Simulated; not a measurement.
Si2W (MoSi2 or CaC2 type, I4/mmm) is relaxed with PBEsol in a plane-wave PAW code. What lattice parameters of the conventional cell result?

a = 3.203 Å, c = 7.816 Å.

Give the free coordinates with the occupied sites.

In one choice of origin and axes:

```csv
atom,site,symmetry,x,y,z
W,2a,4/mmm,0.0000,0.0000,0.0000
Si,4e,4mm,0.0000,0.0000,0.3345
```

Is it a metal or does it have a gap at this level?

No gap at this level.

Measured, for comparison: a (Å) 3.214 [temperature not stated; as given in Orest Pavlosiuk, Przemysław Wojciech Swatek, Jian-Ping Wang et al., Physical review. B. (2022), arXiv:2202.05362] against 3.203; c (Å) 7.831 [temperature not stated; as given in Orest Pavlosiuk, Przemysław Wojciech Swatek, Jian-Ping Wang et al., Physical review. B. (2022), arXiv:2202.05362] against 7.816. The calculation is for a static lattice.

The cell was relaxed with PBEsol under the symmetry of its start. The run is not spin-polarised. Scalar-relativistic: spin–orbit coupling is off unless named, which matters more the heavier the elements.

Potentials: the later of the program's two PAW sets.
